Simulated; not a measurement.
# SiF− (singlet): PBE, r2SCAN, PBE0, B3LYP, wB97M-V, B2PLYP, PBE-QIDH, RPA-PBE over vertical spin and charge gaps, aug-cc-pVDZ

How well do these functionals follow the top wave-function level for SiF− (singlet) over vertical spin and charge gaps?

Program: an electronic-structure code, Gaussian basis. Level of theory: aug-cc-pVDZ, all electrons in the functionals, frozen cores in the correlation of double hybrids and RPA. These are calculated values, not measurements.

To be run: PBE, r2SCAN, PBE0, B3LYP, wB97M-V, B2PLYP, PBE-QIDH, RPA-PBE, at charge -1, singlet; charge -1, triplet; charge 0, doublet (not every functional at every point).

13 further runs of the same task are left out: 5 for a known fault of the program, 2 that didn't finish, 6 set aside as unsound or not needed. Runs told in other sessions of the task aren't counted.

### 1 The system

The geometry is a PBE0/def2-TZVPD stationary point (not a proven minimum).

2 atoms, charge -1, spin multiplicity 1.

Atoms are counted from 1 here; the program's logs count them from 0.

Bond lengths: Si1–F2 1.692 Å.

Geometry (Å):

```xyz
2
FSi
Si    0.00000    0.00000    0.00000
F     0.00000    0.00000    1.69160
```

No dispersion term is added; wB97M-V holds VV10 nonlocal correlation. B3LYP takes the VWN-RPA correlation.

The geometry shown and the zero of energy belong to the point charge -1, singlet. The yardstick, UCCSD(T), and other wave-function levels (R restricted, U unrestricted, valence and pair active spaces) come from earlier runs.

### 2 PBE, charge -1, singlet

Contents of in.yaml:

```yaml
crystal:
  periodic: [false, false, false]
  atoms:
    - {symbol: Si, position_ang: [0.000000, 0.000000, 0.000000]}
    - {symbol: F, position_ang: [0.000000, 0.000000, 1.691600]}
basis:
  gaussian: {orbitals: aug-cc-pVDZ}
total_charge: -1
magnetization: {spin_polarized: true, initial_magnetization: 0}
hamiltonian: {xc: {name: PBE}}
output: {orbitals: {seedname: orbitals}}
```

The run is started by

```sh
$ dft run in.yaml --threads 1 --pin off --events-out ev --progress --plain --max-ram 2393MiB
```

The program printed:

```text
Functional definition: PBE
  name "PBE"
  cite "Perdew, Burke & Ernzerhof, Phys. Rev. Lett. 77, 3865 (1996) doi:10.1103/PhysRevLett.77.3865"
  parent pbe
  parameter kappa = 0.804
  parameter beta = 0.06672455060314922
  exchange = pbe_x(kappa = kappa, mu = beta*pi^2/3)
  correlation = pbe_c(beta = beta)
505 factors; their error is unknown
mean field evaluation 1: about -10543.5959 eV, gradient 1.1e2 eV
mean field evaluation 2: about -10483.8994 eV, gradient 1.4e2 eV
mean field evaluation 4: about -10583.9368 eV, gradient 1.8e1 eV
mean field evaluation 8: about -10587.5187 eV, gradient 2.9e0 eV
mean field evaluation 16: about -10587.6147 eV, gradient 1.8e-4 eV
mean field evaluation 32: about -10587.6528 eV, gradient 3.0e-1 eV
mean field evaluation 64: about -10586.7118 eV, gradient 5.1e-5 eV
mean field evaluation 96: about -10586.8637 eV, gradient 1.1e0 eV
mean field evaluation 128: about -10586.7118 eV, gradient 2.2e-2 eV
mean field -10588.26667894 eV, -389.1116234662 hartree, gradient 6.6e-6 eV, S^2 1.009412; 10 other end points of the search recorded, 0 dependent functions left out
reference -10588.26671326 eV, -389.1116247274 hartree; 12, 12 occupied and 38, 38 virtual orbitals, 505 factors
Total energy: -10588.26671326 eV, -389.1116247274 hartree
```

Run time: 8 s. Hardware: 1 thread of Arm Neoverse V1, shared host.

From the report: ⟨S²⟩ of the determinant 1.009 (pure singlet: 0.00). The determinant of PBE (⟨S²⟩ 1.01) is far from a pure spin state, so its energy mixes those of several spin states; that is harmless only where they are near-degenerate.

### 3 PBE, charge -1, triplet

in.yaml, as its differences from that of step 2:

```diff
@@ -8,3 +8,3 @@
 total_charge: -1
-magnetization: {spin_polarized: true, initial_magnetization: 0}
+magnetization: {spin_polarized: true, initial_magnetization: 2}
 hamiltonian: {xc: {name: PBE}}
```

Launched as before.

The program printed:

```text
Functional definition: PBE
  name "PBE"
  cite "Perdew, Burke & Ernzerhof, Phys. Rev. Lett. 77, 3865 (1996) doi:10.1103/PhysRevLett.77.3865"
  parent pbe
  parameter kappa = 0.804
  parameter beta = 0.06672455060314922
  exchange = pbe_x(kappa = kappa, mu = beta*pi^2/3)
  correlation = pbe_c(beta = beta)
505 factors; their error is unknown
mean field evaluation 1: about -10540.5788 eV, gradient 1.1e2 eV
mean field evaluation 2: about -10484.9709 eV, gradient 1.5e2 eV
mean field evaluation 4: about -10586.9524 eV, gradient 1.3e1 eV
mean field evaluation 8: about -10588.5175 eV, gradient 1.8e-2 eV
mean field evaluation 16: about -10586.4573 eV, gradient 5.2e0 eV
mean field -10588.47823287 eV, -389.1193979297 hartree, gradient 5.3e-5 eV, S^2 2.004805; 3 other end points of the search recorded, 0 dependent functions left out
reference -10588.47827143 eV, -389.1193993469 hartree; 13, 11 occupied and 37, 39 virtual orbitals, 505 factors
Total energy: -10588.47827143 eV, -389.1193993469 hartree
```

Wall time 2.1 s (1 thread of Arm Neoverse V1, shared host).

From the report: ⟨S²⟩ of the determinant 2.005 (pure triplet: 2.00).

From charge -1, singlet: -20.4 kJ/mol.

### 4 PBE, charge 0, doublet

in.yaml, as its differences from that of step 3:

```diff
@@ -7,4 +7,3 @@
   gaussian: {orbitals: aug-cc-pVDZ}
-total_charge: -1
-magnetization: {spin_polarized: true, initial_magnetization: 2}
+magnetization: {spin_polarized: true, initial_magnetization: 1}
 hamiltonian: {xc: {name: PBE}}
```

The command is unchanged.

The program printed:

```text
Functional definition: PBE
  name "PBE"
  cite "Perdew, Burke & Ernzerhof, Phys. Rev. Lett. 77, 3865 (1996) doi:10.1103/PhysRevLett.77.3865"
  parent pbe
  parameter kappa = 0.804
  parameter beta = 0.06672455060314922
  exchange = pbe_x(kappa = kappa, mu = beta*pi^2/3)
  correlation = pbe_c(beta = beta)
505 factors; their error is unknown
mean field evaluation 1: about -10585.4029 eV, gradient 2.5e1 eV
mean field evaluation 2: about -10549.1564 eV, gradient 1.0e2 eV
mean field evaluation 4: about -10587.4552 eV, gradient 2.1e0 eV
mean field evaluation 8: about -10587.4395 eV, gradient 1.1e-2 eV
mean field evaluation 16: about -10587.3217 eV, gradient 2.8e0 eV
mean field -10587.43947152 eV, -389.0812241541 hartree, gradient 3.5e-5 eV, S^2 0.754455; 3 other end points of the search recorded, 0 dependent functions left out
reference -10587.43952929 eV, -389.0812262773 hartree; 12, 11 occupied and 38, 39 virtual orbitals, 505 factors
Total energy: -10587.43952929 eV, -389.0812262773 hartree
```

It took 1.3 s on 1 thread of Arm Neoverse V1, shared host.

From the report: ⟨S²⟩ of the determinant 0.754 (pure doublet: 0.75).

From charge -1, singlet: +79.8 kJ/mol.

### 5 r2SCAN, charge -1, singlet

Contents of in.yaml:

```yaml
crystal:
  periodic: [false, false, false]
  atoms:
    - {symbol: Si, position_ang: [0.000000, 0.000000, 0.000000]}
    - {symbol: F, position_ang: [0.000000, 0.000000, 1.691600]}
basis:
  gaussian: {orbitals: aug-cc-pVDZ}
total_charge: -1
magnetization: {spin_polarized: true, initial_magnetization: 0}
hamiltonian: {xc: {name: r2SCAN}}
output: {forces: true}
```

Same command.

The program printed, shortened:

```text
Functional definition: r2SCAN
  name "r2SCAN"
  cite "Furness, Kaplan, Ning, Perdew & Sun, J. Phys. Chem. Lett. 11, 8208 (2020) doi:10.1021/acs.jpclett.0c02405"
  cite "Furness, Kaplan, Ning, Perdew & Sun, J. Phys. Chem. Lett. 11, 9248 (2020) doi:10.1021/acs.jpclett.0c03077"
  parent r2scan
[...]
505 factors; their error is unknown
[...]
mean field -10592.92196436 eV, -389.2827020497 hartree, gradient 1.7e-5 eV, S^2 1.020357; 8 other end points of the search recorded, 0 dependent functions left out
[...]
reference -10592.92201327 eV, -389.2827038472 hartree; 12, 12 occupied and 38, 38 virtual orbitals, 505 factors
Total energy: -10592.92201327 eV, -389.2827038472 hartree
Atom 0 at     0.000000     0.000000     0.000000 Å, force    -0.000000     0.000000    -0.955807 eV/Å
Atom 1 at     0.000000     0.000000     1.691600 Å, force     0.000000    -0.000000     0.955807 eV/Å
Dipole moment:    -0.000000    -0.000000     0.510978 e Å
```

Wall time 16 s (1 thread of Arm Neoverse V1, shared host).

From the report: ⟨S²⟩ of the determinant 1.020 (pure singlet: 0.00). The determinant of r2SCAN (⟨S²⟩ 1.02) is far from a pure spin state, so its energy mixes those of several spin states; that is harmless only where they are near-degenerate.

### 6 r2SCAN, charge -1, triplet

in.yaml, as its differences from that of step 5:

```diff
@@ -8,4 +8,3 @@
 total_charge: -1
-magnetization: {spin_polarized: true, initial_magnetization: 0}
+magnetization: {spin_polarized: true, initial_magnetization: 2}
 hamiltonian: {xc: {name: r2SCAN}}
-output: {forces: true}
```

The command is unchanged.

The program printed:

```text
Functional definition: r2SCAN
  name "r2SCAN"
  cite "Furness, Kaplan, Ning, Perdew & Sun, J. Phys. Chem. Lett. 11, 8208 (2020) doi:10.1021/acs.jpclett.0c02405"
  cite "Furness, Kaplan, Ning, Perdew & Sun, J. Phys. Chem. Lett. 11, 9248 (2020) doi:10.1021/acs.jpclett.0c03077"
  parent r2scan
  parameter k0 = 0.174
  parameter k1 = 0.065
  parameter a1 = 4.9479
  exchange = r2scan_x(k0 = k0, k1 = k1, a1 = a1)
  correlation = r2scan_c
505 factors; their error is unknown
mean field evaluation 1: about -10559.6732 eV, gradient 8.9e1 eV
mean field evaluation 2: about -10522.9717 eV, gradient 1.2e2 eV
mean field evaluation 4: about -10592.6608 eV, gradient 8.2e0 eV
mean field evaluation 8: about -10593.1249 eV, gradient 1.0e-1 eV
mean field evaluation 16: about -10593.1250 eV, gradient 3.6e-5 eV
mean field -10593.12504353 eV, -389.2901650718 hartree, gradient 3.6e-5 eV, S^2 2.013047; 0 other end points of the search recorded, 0 dependent functions left out
reference -10593.12507968 eV, -389.2901664003 hartree; 13, 11 occupied and 37, 39 virtual orbitals, 505 factors
Total energy: -10593.12507968 eV, -389.2901664003 hartree
```

It took 2.7 s on 1 thread of Arm Neoverse V1, shared host.

From the report: ⟨S²⟩ of the determinant 2.013 (pure triplet: 2.00).

From charge -1, singlet: -19.6 kJ/mol.

### 7 r2SCAN, charge 0, doublet

in.yaml, as its differences from that of step 6:

```diff
@@ -7,4 +7,3 @@
   gaussian: {orbitals: aug-cc-pVDZ}
-total_charge: -1
-magnetization: {spin_polarized: true, initial_magnetization: 2}
+magnetization: {spin_polarized: true, initial_magnetization: 1}
 hamiltonian: {xc: {name: r2SCAN}}
```

Same command.

The program printed:

```text
Functional definition: r2SCAN
  name "r2SCAN"
  cite "Furness, Kaplan, Ning, Perdew & Sun, J. Phys. Chem. Lett. 11, 8208 (2020) doi:10.1021/acs.jpclett.0c02405"
  cite "Furness, Kaplan, Ning, Perdew & Sun, J. Phys. Chem. Lett. 11, 9248 (2020) doi:10.1021/acs.jpclett.0c03077"
  parent r2scan
  parameter k0 = 0.174
  parameter k1 = 0.065
  parameter a1 = 4.9479
  exchange = r2scan_x(k0 = k0, k1 = k1, a1 = a1)
  correlation = r2scan_c
505 factors; their error is unknown
mean field evaluation 1: about -10590.0741 eV, gradient 2.4e1 eV
mean field evaluation 2: about -10567.8413 eV, gradient 8.3e1 eV
mean field evaluation 4: about -10592.0283 eV, gradient 1.3e0 eV
mean field evaluation 8: about -10592.0010 eV, gradient 7.3e-2 eV
mean field evaluation 16: about -10591.8027 eV, gradient 3.5e0 eV
mean field -10592.00099694 eV, -389.2488571215 hartree, gradient 2.3e-5 eV, S^2 0.759665; 3 other end points of the search recorded, 0 dependent functions left out
reference -10592.00102484 eV, -389.2488581466 hartree; 12, 11 occupied and 38, 39 virtual orbitals, 505 factors
Total energy: -10592.00102484 eV, -389.2488581466 hartree
```

Run time: 3.4 s. Hardware: 1 thread of Arm Neoverse V1, shared host.

From the report: ⟨S²⟩ of the determinant 0.760 (pure doublet: 0.75).

From charge -1, singlet: +88.9 kJ/mol.

### 8 PBE0, charge -1, singlet

Contents of in.yaml:

```yaml
crystal:
  periodic: [false, false, false]
  atoms:
    - {symbol: Si, position_ang: [0.000000, 0.000000, 0.000000]}
    - {symbol: F, position_ang: [0.000000, 0.000000, 1.691600]}
basis:
  gaussian: {orbitals: aug-cc-pVDZ}
total_charge: -1
magnetization: {spin_polarized: true, initial_magnetization: 0}
hamiltonian: {xc: {name: PBE0}}
output: {forces: true, orbitals: {seedname: orbitals}}
```

Launched as before.

The program printed, shortened:

```text
Functional definition: PBE0
  name "PBE0"
  cite "Adamo & Barone, J. Chem. Phys. 110, 6158 (1999) doi:10.1063/1.478522"
  cite "Perdew, Burke & Ernzerhof, Phys. Rev. Lett. 77, 3865 (1996) doi:10.1103/PhysRevLett.77.3865"
  parent pbe
[...]
489 factors; integrals over basis functions are off by at most 9.4e-4 eV
[...]
mean field -10588.88380209 eV, -389.1343023235 hartree, gradient 1.3e-5 eV, S^2 1.014308; 4 other end points of the search recorded, 0 dependent functions left out
[...]
reference -10588.88382809 eV, -389.1343032790 hartree; 12, 12 occupied and 38, 38 virtual orbitals, 489 factors
Total energy: -10588.88382809 eV, -389.1343032790 hartree
Atom 0 at     0.000000     0.000000     0.000000 Å, force    -0.000000    -0.000000    -0.985873 eV/Å
Atom 1 at     0.000000     0.000000     1.691600 Å, force     0.000000     0.000000     0.985873 eV/Å
Dipole moment:    -0.000000    -0.000000     0.479202 e Å
```

It took 4.7 s on 1 thread of Arm Neoverse V1, shared host.

From the report: ⟨S²⟩ of the determinant 1.014 (pure singlet: 0.00). The determinant of PBE0 (⟨S²⟩ 1.01) is far from a pure spin state, so its energy mixes those of several spin states; that is harmless only where they are near-degenerate.

Orbitals, density, ELF and potential are computed afterwards from the orbital file.

Frontier orbitals at PBE0/aug-cc-pVDZ (alpha spin), with the share of their density that lies nearest to each atom:

```csv
orbital,energy (eV),lies on
HOMO,0.94,Si1 88 %; F2 12 %
LUMO,3.33,Si1 84 %; F2 16 %
```

ELF in a plane through or near 2 of the atoms.

Values, 10 rows by 14 columns:
```
0.00 0.02 0.14 0.30 0.46 0.49 0.35 0.16 0.02 0.00 0.00 0.00 0.00 0.00
0.01 0.07 0.32 0.56 0.74 0.76 0.56 0.17 0.01 0.00 0.00 0.00 0.00 0.00
0.01 0.09 0.42 0.71 0.88 0.89 0.58 0.09 0.04 0.08 0.05 0.01 0.00 0.00
0.01 0.09 0.48 0.81 0.91 0.78 0.46 0.21 0.49 0.58 0.34 0.11 0.01 0.00
0.01 0.06 0.42 0.74 0.15 0.57 0.13 0.54 0.79 0.83 0.64 0.24 0.02 0.00
0.01 0.06 0.39 0.70 0.19 0.70 0.43 0.63 0.50 0.52 0.70 0.28 0.02 0.00
0.01 0.07 0.46 0.79 0.58 0.22 0.20 0.37 0.76 0.79 0.51 0.18 0.01 0.00
0.01 0.09 0.46 0.78 0.92 0.91 0.55 0.11 0.19 0.29 0.17 0.05 0.00 0.00
0.01 0.09 0.39 0.67 0.84 0.86 0.58 0.11 0.02 0.03 0.02 0.00 0.00 0.00
0.01 0.04 0.23 0.44 0.62 0.64 0.47 0.21 0.02 0.00 0.00 0.00 0.00 0.00
```
The map spans 6.9 Å across and 5.2 Å up, centred on the molecule. Atoms in the plane (x, y in Å): Si1 (-0.8, 0.0), F2 (0.8, 0.0).

On the surface of density 0.002 e/bohr³ the electrostatic potential runs from -5.35 V near F2 to -4.55 V near Si1.

The spin density lies nearest to Si1 90 % (both signs); F2 10 % (both signs).

### 9 PBE0, charge -1, triplet

in.yaml, as its differences from that of step 8:

```diff
@@ -8,4 +8,4 @@
 total_charge: -1
-magnetization: {spin_polarized: true, initial_magnetization: 0}
+magnetization: {spin_polarized: true, initial_magnetization: 2}
 hamiltonian: {xc: {name: PBE0}}
-output: {forces: true, orbitals: {seedname: orbitals}}
+output: {orbitals: {seedname: orbitals}}
```

The command is unchanged.

The program printed:

```text
Functional definition: PBE0
  name "PBE0"
  cite "Adamo & Barone, J. Chem. Phys. 110, 6158 (1999) doi:10.1063/1.478522"
  cite "Perdew, Burke & Ernzerhof, Phys. Rev. Lett. 77, 3865 (1996) doi:10.1103/PhysRevLett.77.3865"
  parent pbe
  parameter a = 0.25
  parameter kappa = 0.804
  parameter beta = 0.06672455060314922
  exchange = (1 - a)*pbe_x(kappa = kappa, mu = beta*pi^2/3) + a*exact_x
  correlation = pbe_c(beta = beta)
489 factors; integrals over basis functions are off by at most 9.4e-4 eV
mean field evaluation 1: about -10569.5336 eV, gradient 6.9e1 eV
mean field evaluation 2: about -10557.0208 eV, gradient 9.5e1 eV
mean field evaluation 4: about -10589.0612 eV, gradient 1.7e0 eV
mean field evaluation 8: about -10589.1019 eV, gradient 1.4e-1 eV
mean field evaluation 16: about -10589.1022 eV, gradient 4.3e-5 eV
mean field -10589.10220017 eV, -389.1423283049 hartree, gradient 4.4e-5 eV, S^2 2.007829; 0 other end points of the search recorded, 0 dependent functions left out
reference -10589.10222927 eV, -389.1423293745 hartree; 13, 11 occupied and 37, 39 virtual orbitals, 489 factors
Total energy: -10589.10222927 eV, -389.1423293745 hartree
```

It took 1.3 s on 1 thread of Arm Neoverse V1, shared host.

From the report: ⟨S²⟩ of the determinant 2.008 (pure triplet: 2.00).

From charge -1, singlet: -21.1 kJ/mol.

### 10 PBE0, charge 0, doublet

in.yaml, as its differences from that of step 9:

```diff
@@ -7,4 +7,3 @@
   gaussian: {orbitals: aug-cc-pVDZ}
-total_charge: -1
-magnetization: {spin_polarized: true, initial_magnetization: 2}
+magnetization: {spin_polarized: true, initial_magnetization: 1}
 hamiltonian: {xc: {name: PBE0}}
```

The command is unchanged.

The program printed:

```text
Functional definition: PBE0
  name "PBE0"
  cite "Adamo & Barone, J. Chem. Phys. 110, 6158 (1999) doi:10.1063/1.478522"
  cite "Perdew, Burke & Ernzerhof, Phys. Rev. Lett. 77, 3865 (1996) doi:10.1103/PhysRevLett.77.3865"
  parent pbe
  parameter a = 0.25
  parameter kappa = 0.804
  parameter beta = 0.06672455060314922
  exchange = (1 - a)*pbe_x(kappa = kappa, mu = beta*pi^2/3) + a*exact_x
  correlation = pbe_c(beta = beta)
489 factors; integrals over basis functions are off by at most 9.4e-4 eV
mean field evaluation 1: about -10586.1708 eV, gradient 2.3e1 eV
mean field evaluation 2: about -10578.2099 eV, gradient 5.5e1 eV
mean field evaluation 4: about -10588.0197 eV, gradient 3.9e-1 eV
mean field evaluation 8: about -10588.0449 eV, gradient 2.7e-2 eV
mean field evaluation 16: about -10588.0449 eV, gradient 6.6e-5 eV
mean field -10588.04487550 eV, -389.1034723400 hartree, gradient 6.6e-5 eV, S^2 0.756698; 0 other end points of the search recorded, 0 dependent functions left out
reference -10588.04491908 eV, -389.1034739416 hartree; 12, 11 occupied and 38, 39 virtual orbitals, 489 factors
Total energy: -10588.04491908 eV, -389.1034739416 hartree
```

Run time: 1.3 s. Hardware: 1 thread of Arm Neoverse V1, shared host.

From the report: ⟨S²⟩ of the determinant 0.757 (pure doublet: 0.75).

From charge -1, singlet: +80.9 kJ/mol.

### 11 B3LYP, charge -1, singlet

Contents of in.yaml:

```yaml
crystal:
  periodic: [false, false, false]
  atoms:
    - {symbol: Si, position_ang: [0.000000, 0.000000, 0.000000]}
    - {symbol: F, position_ang: [0.000000, 0.000000, 1.691600]}
basis:
  gaussian: {orbitals: aug-cc-pVDZ}
total_charge: -1
magnetization: {spin_polarized: true, initial_magnetization: 0}
hamiltonian: {xc: {name: B3LYP}}
```

The command is unchanged.

The program printed, shortened:

```text
Functional definition: B3LYP
  name "B3LYP"
  cite "Stephens, Devlin, Chabalowski & Frisch, J. Phys. Chem. 98, 11623 (1994) doi:10.1021/j100096a001"
  cite "Becke, Phys. Rev. A 38, 3098 (1988) doi:10.1103/PhysRevA.38.3098"
  cite "Lee, Yang & Parr, Phys. Rev. B 37, 785 (1988) doi:10.1103/PhysRevB.37.785"
  cite "Vosko, Wilk & Nusair, Can. J. Phys. 58, 1200 (1980) doi:10.1139/p80-159"
[...]
489 factors; integrals over basis functions are off by at most 9.4e-4 eV
[...]
mean field -10595.37707730 eV, -389.3729257862 hartree, gradient 2.0e-5 eV, S^2 1.009487; 10 other end points of the search recorded, 0 dependent functions left out
reference -10595.37724655 eV, -389.3729320060 hartree; 12, 12 occupied and 38, 38 virtual orbitals, 489 factors
Total energy: -10595.37724655 eV, -389.3729320060 hartree
```

Run time: 7.5 s. Hardware: 1 thread of Arm Neoverse V1, shared host.

From the report: ⟨S²⟩ of the determinant 1.009 (pure singlet: 0.00). The determinant of B3LYP (⟨S²⟩ 1.01) is far from a pure spin state, so its energy mixes those of several spin states; that is harmless only where they are near-degenerate.

### 12 B3LYP, charge -1, triplet

in.yaml, as its differences from that of step 11:

```diff
@@ -8,3 +8,3 @@
 total_charge: -1
-magnetization: {spin_polarized: true, initial_magnetization: 0}
+magnetization: {spin_polarized: true, initial_magnetization: 2}
 hamiltonian: {xc: {name: B3LYP}}
```

Same command.

The program printed, shortened:

```text
Functional definition: B3LYP
  name "B3LYP"
  cite "Stephens, Devlin, Chabalowski & Frisch, J. Phys. Chem. 98, 11623 (1994) doi:10.1021/j100096a001"
  cite "Becke, Phys. Rev. A 38, 3098 (1988) doi:10.1103/PhysRevA.38.3098"
  cite "Lee, Yang & Parr, Phys. Rev. B 37, 785 (1988) doi:10.1103/PhysRevB.37.785"
  cite "Vosko, Wilk & Nusair, Can. J. Phys. 58, 1200 (1980) doi:10.1139/p80-159"
[...]
489 factors; integrals over basis functions are off by at most 9.4e-4 eV
[...]
mean field -10595.53125620 eV, -389.3785917563 hartree, gradient 8.5e-6 eV, S^2 2.004926; 0 other end points of the search recorded, 0 dependent functions left out
reference -10595.53142605 eV, -389.3785979982 hartree; 13, 11 occupied and 37, 39 virtual orbitals, 489 factors
Total energy: -10595.53142605 eV, -389.3785979982 hartree
```

It took 1.3 s on 1 thread of Arm Neoverse V1, shared host.

From the report: ⟨S²⟩ of the determinant 2.005 (pure triplet: 2.00).

From charge -1, singlet: -14.9 kJ/mol.

### 13 B3LYP, charge 0, doublet

in.yaml, as its differences from that of step 12:

```diff
@@ -7,4 +7,3 @@
   gaussian: {orbitals: aug-cc-pVDZ}
-total_charge: -1
-magnetization: {spin_polarized: true, initial_magnetization: 2}
+magnetization: {spin_polarized: true, initial_magnetization: 1}
 hamiltonian: {xc: {name: B3LYP}}
```

The command is unchanged.

The program printed, shortened:

```text
Functional definition: B3LYP
  name "B3LYP"
  cite "Stephens, Devlin, Chabalowski & Frisch, J. Phys. Chem. 98, 11623 (1994) doi:10.1021/j100096a001"
  cite "Becke, Phys. Rev. A 38, 3098 (1988) doi:10.1103/PhysRevA.38.3098"
  cite "Lee, Yang & Parr, Phys. Rev. B 37, 785 (1988) doi:10.1103/PhysRevB.37.785"
  cite "Vosko, Wilk & Nusair, Can. J. Phys. 58, 1200 (1980) doi:10.1139/p80-159"
[...]
489 factors; integrals over basis functions are off by at most 9.4e-4 eV
[...]
mean field -10594.54403955 eV, -389.3423122137 hartree, gradient 4.5e-5 eV, S^2 0.754553; 1 other end points of the search recorded, 0 dependent functions left out
reference -10594.54425861 eV, -389.3423202640 hartree; 12, 11 occupied and 38, 39 virtual orbitals, 489 factors
Total energy: -10594.54425861 eV, -389.3423202640 hartree
```

It took 1.7 s on 1 thread of Arm Neoverse V1, shared host.

From the report: ⟨S²⟩ of the determinant 0.755 (pure doublet: 0.75).

From charge -1, singlet: +80.4 kJ/mol.

(Part 1 of 2 ends here.)
